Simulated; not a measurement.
# Ni, first-principles data

Ni:
```cif
data_Ni
_chemical_formula_sum 'Ni1'
_space_group_name_H-M_alt 'P 1'
_space_group_IT_number 1
_cell_length_a 2.45211
_cell_length_b 2.45211
_cell_length_c 2.45211
_cell_angle_alpha 60.000
_cell_angle_beta 60.000
_cell_angle_gamma 60.000
loop_
_space_group_symop_operation_xyz
  'x, y, z'
loop_
_atom_site_label
_atom_site_type_symbol
_atom_site_fract_x
_atom_site_fract_y
_atom_site_fract_z
_atom_site_occupancy
Ni1 Ni 0.00000 0.00000 0.00000 1
```
Starting moments (μB, in the order of the atoms Ni): 0.8.

Space group Fm-3m (No. 225), fcc (Cu type); conventional cell a = b = c = 3.468 Å, α = β = γ = 90.00°.

Method: plane-wave PAW r²SCAN+D4. Geometry: relaxed at this level of theory. Other levels are named where they apply.

Cell and energy:

```yaml
volume_per_atom: 10.43 Å³
density: 9.35 g/cm³
```

Electronic structure:

```yaml
electronic_character: metallic (no gap)
Density of states at the Fermi level: 1.1 states/eV per atom (mean over ±0.08 eV)
```

Magnetism:

```yaml
magnetic_order: ferromagnetic
net_moment: 0.74 μB per atom
```

Mechanics:

```yaml
Bulk modulus (Birch–Murnaghan fit): 223 GPa
Pressure derivative B′: 4.8
Elastic constants (relaxed ions, GPa): C11 = 318, C12 = 179, C44 = 151
mechanical_stability: stable (all eigenvalues of C positive)
hill_bulk_and_shear_moduli: 225 and 111 GPa
Young's modulus: 286 GPa
Poisson's ratio: 0.29
debye_temperature_from_the_elastic_constants: 523 K
```

Measured values beside these (the calculation is for a static lattice, so differences also hold thermal and zero-point effects unless the basis says static lattice):

| quantity | measured | r²SCAN+D4 | basis and source |
|---|---|---|---|
| a (Å) | 3.508 | 3.468 | static lattice; 0 K; static lattice: zero-point anharmonic expansion removed; as given in Daniel Mejia-Rodriguez, S. B. Trickey, Physical review. B. (2018), arXiv:1807.09216 |
| B₀ (GPa) | 192 | 223 | static lattice; 0 K; 0 K value with the zero-point phonon effect removed; as given in Daniel Mejia-Rodriguez, S. B. Trickey, Physical review. B. (2018), arXiv:1807.09216 |
| C11 (GPa) | 261 | 318 | 0 K or low temperature; 0 K; low-temperature values given for 0 K; zero-point effects included; as given in Changle Li, Song Lu, Levente Vitos, Scripta Materialia (2021), arXiv:2102.01972 |
| C12 (GPa) | 151 | 179 | 0 K or low temperature; 0 K; low-temperature values given for 0 K; zero-point effects included; as given in Changle Li, Song Lu, Levente Vitos, Scripta Materialia (2021), arXiv:2102.01972 |
| C44 (GPa) | 132 | 151 | 0 K or low temperature; 0 K; low-temperature values given for 0 K; zero-point effects included; as given in Changle Li, Song Lu, Levente Vitos, Scripta Materialia (2021), arXiv:2102.01972 |

The cell was relaxed with r²SCAN+D4 under the symmetry of its start. Spin order of the final state: ferromagnetic, chosen from 3 collinear starts compared on coarse meshes (ties went to the first, and starts can fall back to one state), not a proven ground state. Textbook magnetic order: ferromagnetic. Other orbital occupations within this spin state were not tried. For itinerant 3d metals, meta-GGAs of the SCAN family and hybrids are commonly reported to give too large moments. The pairwise dispersion correction was not fitted to metals. As this level gives no gap, shear constants depend on the k-mesh and smearing (Fermi–Dirac, 0.1 eV here).

Potentials: the later of the program's two PAW sets.
